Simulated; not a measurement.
# C₂HSi (doublet): correlated methods under varied settings at distance C2–Si3 = 2.370 Å

Aim: run C₂HSi (doublet) at one geometry under a spread of methods and options, and see what each costs and gives.

Computed with an electronic-structure code, Gaussian basis. Level: the settings change from run to run.

21 further runs of the same task are left out: 16 that didn't finish, 5 set aside as unsound or not needed.

### Step 1. The geometry

The geometry derives from a PBE0/def2-TZVP stationary point (not a proven minimum). One bond is set to the value named and the two fragments are kept rigid.

4 atoms, charge 0, spin multiplicity 2.

Atoms are counted from 1 here; the program's logs count them from 0.

Bond lengths: C1–C2 1.277 Å, Si3–H4 1.502 Å.

### Step 2. HF/cc-pVDZ

Input file in.yaml:

```yaml
crystal:
  periodic: [false, false, false]
  atoms:
    - {symbol: C, position_ang: [0.000000, 0.061924, 2.285960]}
    - {symbol: C, position_ang: [0.000000, 0.186274, 1.014915]}
    - {symbol: Si, position_ang: [0.000000, -0.144422, -1.331899]}
    - {symbol: H, position_ang: [0.000000, 1.066665, -2.221132]}
basis:
  gaussian: {orbitals: cc-pVDZ, fitting: {mean_field: def2-universal-jkfit}}
magnetization: {spin_polarized: false, initial_magnetization: 1}
hamiltonian: {xc: hf}
scf: {lower_state_search: off}
output: {orbitals: {seedname: orbitals}}
```

On the command line:

```console
dft run in.yaml --threads 1 --pin off --events-out ev --progress --plain --max-ram 2393MiB
```

Standard output:

```text
Functional definition: HF
  name "HF"
  cite "Fock, Z. Phys. 61, 126 (1930) doi:10.1007/BF01340294"
  parent pbe
  exchange = exact_x
  correlation = 0
these checks for a lower state are left out or cut short: stability, starts, cluster_reference, orbital_swaps, neighbouring_geometries, increment
296 factors; integrals over basis functions are off by at most 3.6e-1 eV
mean field evaluation 1: about -9924.1674 eV, gradient 3.2e1 eV
mean field evaluation 2: about -9901.5062 eV, gradient 8.2e1 eV
mean field evaluation 4: about -9930.5267 eV, gradient 6.9e0 eV
mean field evaluation 8: about -9931.6415 eV, gradient 9.1e-1 eV
mean field -9931.71572003 eV, -364.9838207524 hartree, gradient 1.2e-6 eV, S^2 0.750000; 0 other end points of the search recorded, 0 dependent functions left out
reference -9931.71572003 eV, -364.9838207524 hartree; 14, 13 occupied and 37, 38 virtual orbitals, 296 factors
Total energy: -9931.71572003 eV, -364.9838207524 hartree
Checks for a lower state left out: stability, starts, cluster_reference, orbital_swaps, neighbouring_geometries, increment
```

It took 0.15 s on 1 thread of Arm Neoverse V2, shared host.

### Step 3. BCCD on ROHF/STO-3G

Edit in.yaml of step 2 so:

```diff
@@ -8,6 +8,6 @@
 basis:
-  gaussian: {orbitals: cc-pVDZ, fitting: {mean_field: def2-universal-jkfit}}
+  gaussian: {orbitals: STO-3G}
 magnetization: {spin_polarized: false, initial_magnetization: 1}
-hamiltonian: {xc: hf}
-scf: {lower_state_search: off}
-output: {orbitals: {seedname: orbitals}}
+correlation: {method: bccd, electrons: valence}
+scf: {omitted_lower_state_checks: [cluster_reference]}
+output: {forces: true}
```

Launched as before.

Standard output, shortened:

```text
Functional definition: HF
  name "HF"
  cite "Fock, Z. Phys. 61, 126 (1930) doi:10.1007/BF01340294"
  parent pbe
[...]
241 factors; integrals over basis functions are off by at most 1.9e-5 eV
[...]
mean field -9813.34733203 eV, -360.6338627264 hartree, gradient 2.6e-6 eV, S^2 0.750000; 21 other end points of the search recorded, 0 dependent functions left out
7 core orbitals not correlated: weight in the atoms' cores, before any rotation towards them, 1.000 or more for the frozen orbitals, at most 0.000 for the correlated occupied ones
reference -9813.34733203 eV, -360.6338627264 hartree; 7, 6 occupied and 6, 7 virtual orbitals, 241 factors
second order -3.89730536 eV of doubles, -0.01444274 eV of singles
cycle   1  -4.43735781 eV  change   -5.2e-1 eV  update   9.9e-2
[...]
cycle  44  -4.94256277 eV  change   -7.9e-8 eV  update   4.9e-8
[...]
Total energy: -9818.28989480 eV, -360.8154985580 hartree
Atom 0 at     0.000000     0.061924     2.285960 Å, force     0.000000    -0.383008     4.169176 eV/Å
Atom 1 at     0.000000     0.186274     1.014915 Å, force     0.000000     0.661329    -8.308325 eV/Å
Atom 2 at     0.000000    -0.144422    -1.331899 Å, force     0.000000    -1.146587     3.081007 eV/Å
Atom 3 at     0.000000     1.066665    -2.221132 Å, force     0.000000     0.868266     1.058141 eV/Å
Dipole moment:     0.000000     0.053454    -0.962688 e Å
Checks for a lower state left out: cluster_reference
```

It took 1.3 s on 1 thread of Arm Neoverse V2, shared host.

From the report: correlation -4.9426 eV; largest double amplitude 0.15.

### Step 4. MP2 on UHF/cc-pVDZ

Input file in.yaml:

```yaml
crystal:
  periodic: [false, false, false]
  atoms:
    - {symbol: C, position_ang: [0.000000, 0.061924, 2.285960]}
    - {symbol: C, position_ang: [0.000000, 0.186274, 1.014915]}
    - {symbol: Si, position_ang: [0.000000, -0.144422, -1.331899]}
    - {symbol: H, position_ang: [0.000000, 1.066665, -2.221132]}
basis:
  gaussian: {orbitals: cc-pVDZ}
magnetization: {spin_polarized: true, initial_magnetization: 1}
correlation: {method: mp2, electrons: valence}
```

Same command.

Standard output, shortened:

```text
Functional definition: HF
  name "HF"
  cite "Fock, Z. Phys. 61, 126 (1930) doi:10.1007/BF01340294"
  parent pbe
[...]
496 factors; integrals over basis functions are off by at most 1.2e-3 eV
[...]
mean field -9932.06426714 eV, -364.9966296223 hartree, gradient 2.5e-6 eV, S^2 1.913074; 18 other end points of the search recorded, 0 dependent functions left out
7 core orbitals not correlated: weight in the atoms' cores, before any rotation towards them, 1.000 or more for the frozen orbitals, at most 0.000 for the correlated occupied ones
reference -9932.06426714 eV, -364.9966296223 hartree; 7, 6 occupied and 37, 38 virtual orbitals, 496 factors
second order -6.68574022 eV of doubles, -0.00000000 eV of singles
Total energy: -9938.75000736 eV, -365.2423260437 hartree
```

Run time: 5.5 s. Hardware: 1 thread of Arm Neoverse V2, shared host.

From the report: ⟨S²⟩ of the determinant 1.913 (pure doublet: 0.75). The determinant is far from a pure spin state, so its energy mixes those of several spin states (harmless only where they are near-degenerate, as at dissociation).

### Step 5. HF/6-31G*

Edit in.yaml of step 4 so:

```diff
@@ -8,4 +8,6 @@
 basis:
-  gaussian: {orbitals: cc-pVDZ}
-magnetization: {spin_polarized: true, initial_magnetization: 1}
-correlation: {method: mp2, electrons: valence}
+  gaussian: {orbitals: "6-31G*"}
+magnetization: {spin_polarized: false, initial_magnetization: 1}
+hamiltonian: {xc: hf}
+scf: {lower_state_search: light}
+output: {forces: true, orbitals: {seedname: orbitals}}
```

Same command.

Standard output, shortened:

```text
Functional definition: HF
  name "HF"
  cite "Fock, Z. Phys. 61, 126 (1930) doi:10.1007/BF01340294"
  parent pbe
[...]
483 factors; integrals over basis functions are off by at most 1.3e-3 eV
[...]
mean field -9930.93948682 eV, -364.9552947082 hartree, gradient 3.4e-6 eV, S^2 0.750000; 4 other end points of the search recorded, 0 dependent functions left out
[...]
reference -9930.93948682 eV, -364.9552947082 hartree; 14, 13 occupied and 37, 38 virtual orbitals, 483 factors
Total energy: -9930.93948682 eV, -364.9552947082 hartree
Atom 0 at     0.000000     0.061924     2.285960 Å, force     0.000000    -0.017237     0.154861 eV/Å
Atom 1 at     0.000000     0.186274     1.014915 Å, force    -0.000000     0.332291    -3.695133 eV/Å
Atom 2 at     0.000000    -0.144422    -1.331899 Å, force    -0.000000    -1.165926     2.590012 eV/Å
Atom 3 at     0.000000     1.066665    -2.221132 Å, force     0.000000     0.850872     0.950260 eV/Å
Dipole moment:     0.000000     0.152984    -1.085345 e Å
```

It took 1.3 s on 1 thread of Arm Neoverse V2, shared host.

### Step 6. MP2 on UHF/6-31G

Input file in.yaml:

```yaml
crystal:
  periodic: [false, false, false]
  atoms:
    - {symbol: C, position_ang: [0.000000, 0.061924, 2.285960]}
    - {symbol: C, position_ang: [0.000000, 0.186274, 1.014915]}
    - {symbol: Si, position_ang: [0.000000, -0.144422, -1.331899]}
    - {symbol: H, position_ang: [0.000000, 1.066665, -2.221132]}
basis:
  gaussian: {orbitals: 6-31G}
magnetization: {spin_polarized: true, initial_magnetization: 1}
correlation: {method: mp2, electrons: outside_noble_gas}
output: {forces: true}
```

Same command.

Standard output, shortened:

```text
Functional definition: HF
  name "HF"
  cite "Fock, Z. Phys. 61, 126 (1930) doi:10.1007/BF01340294"
  parent pbe
[...]
426 factors; integrals over basis functions are off by at most 2.2e-4 eV
[...]
mean field -9930.17928211 eV, -364.9273577003 hartree, gradient 2.2e-6 eV, S^2 1.949696; 21 other end points of the search recorded, 0 dependent functions left out
7 core orbitals not correlated: weight in the atoms' cores, before any rotation towards them, 1.000 or more for the frozen orbitals, at most 0.000 for the correlated occupied ones
reference -9930.17928211 eV, -364.9273577003 hartree; 7, 6 occupied and 19, 20 virtual orbitals, 426 factors
second order -4.14027394 eV of doubles, -0.00000000 eV of singles
[...]
WARN: the results are in doubt because the forces break the atoms' symmetry
Total energy: -9934.31955605 eV, -365.0795099612 hartree
Atom 0 at     0.000000     0.061924     2.285960 Å, force    -0.073404     0.486763    -4.676748 eV/Å
Atom 1 at     0.000000     0.186274     1.014915 Å, force     0.106845    -0.248001     1.083572 eV/Å
Atom 2 at     0.000000    -0.144422    -1.331899 Å, force    -0.016772    -1.707387     3.197028 eV/Å
Atom 3 at     0.000000     1.066665    -2.221132 Å, force    -0.016668     1.468625     0.396149 eV/Å
Dipole moment:     0.009283     0.083896    -0.683072 e Å
In doubt: the forces break the atoms' symmetry
```

Wall time 3.2 s (1 thread of Arm Neoverse V2, shared host).

From the report: ⟨S²⟩ of the determinant 1.950 (pure doublet: 0.75). The determinant is far from a pure spin state, so its energy mixes those of several spin states (harmless only where they are near-degenerate, as at dissociation). Mind the lines of doubt at the end of the log.

### Step 7. CCSD(T) on UHF/cc-pVDZ

Edit in.yaml of step 6 so:

```diff
@@ -8,5 +8,4 @@
 basis:
-  gaussian: {orbitals: 6-31G}
+  gaussian: {orbitals: cc-pVDZ, point_charges: [{charge: -1.00, position_ang: [2.747, -0.802, 0.961]}]}
 magnetization: {spin_polarized: true, initial_magnetization: 1}
-correlation: {method: mp2, electrons: outside_noble_gas}
-output: {forces: true}
+correlation: {method: ccsd_t, electrons: outside_noble_gas}
```

The command is unchanged.

Standard output, shortened:

```text
Functional definition: HF
  name "HF"
  cite "Fock, Z. Phys. 61, 126 (1930) doi:10.1007/BF01340294"
  parent pbe
[...]
496 factors; integrals over basis functions are off by at most 1.2e-3 eV
[...]
mean field -9932.27869289 eV, -365.0045096235 hartree, gradient 1.8e-6 eV, S^2 1.261633; 24 other end points of the search recorded, 0 dependent functions left out
determinant -9932.27869289 eV, -365.0045096235 hartree, with singles and doubles -9940.81539571 eV, -365.3182276657 hartree
determinant -9932.21321637 eV, -365.0021034057 hartree, with singles and doubles -9940.75591508 eV, -365.3160417927 hartree
determinant -9932.06350944 eV, -364.9966017774 hartree, with singles and doubles -9940.63766131 eV, -365.3116960469 hartree
determinant -9931.98669803 eV, -364.9937790102 hartree, with singles and doubles -9940.58095327 eV, -365.3096120648 hartree
[...]
determinant -9931.35522977 eV, -364.9705729798 hartree, with singles and doubles -9940.61436159 eV, -365.3108397981 hartree
determinant -9931.12575578 eV, -364.9621399660 hartree, with singles and doubles -9940.72976722 eV, -365.3150808765 hartree
determinant -9932.12168218 eV, -364.9987395861 hartree, with singles and doubles -9940.88858481 eV, -365.3209173156 hartree
7 core orbitals not correlated: weight in the atoms' cores, before any rotation towards them, 1.000 or more for the frozen orbitals, at most 0.000 for the correlated occupied ones
reference -9932.27869289 eV, -365.0045096235 hartree; 7, 6 occupied and 37, 38 virtual orbitals, 496 factors
second order -7.19209390 eV of doubles, -0.00000000 eV of singles
cycle   1  -8.63167359 eV  change    2.9e-6 eV  update   5.0e-6
[...]
cycle   4  -8.63166374 eV  change    1.2e-6 eV  update   2.6e-6
perturbative correction -0.40112031 eV, -0.0147408993 hartree
Total energy: -9941.31147693 eV, -365.3364583143 hartree
```

It took 39 s on 1 thread of Arm Neoverse V2, shared host.

From the report: ⟨S²⟩ of the determinant 1.262 (pure doublet: 0.75); correlation -9.0328 eV; T1 0.088; largest double amplitude 0.05. The determinant is far from a pure spin state, so its energy mixes those of several spin states (harmless only where they are near-degenerate, as at dissociation).

### Step 8. All runs side by side

 † marks a result that the program doubts.

```csv
level,correlated,functions,energy (eV),time
HF/cc-pVDZ,,51,-9931.7157,0.15 s
BCCD on ROHF/STO-3G,valence,20,-9818.2899,1.3 s
MP2 on UHF/cc-pVDZ,valence,51,-9938.7500,5.5 s
HF/6-31G*,,51,-9930.9395,1.3 s
MP2 on UHF/6-31G †,outside noble gas,33,-9934.3196,3.2 s
CCSD(T) on UHF/cc-pVDZ (beside a point charge),outside noble gas,51,-9941.3115,39 s
```

### Step 9. Results

| quantity | value |
| --- | --- |
| runs | 6 |
| quickest | HF/cc-pVDZ, 0.15 s |
| slowest | CCSD(T) on UHF/cc-pVDZ (beside a point charge), 39 s |

Total energies in different bases, with other cores or another treatment of relativity can't be set against each other. CCSD(T) on UHF/cc-pVDZ (beside a point charge) took 260 times as long as HF/cc-pVDZ; the jobs differ in more than the method.
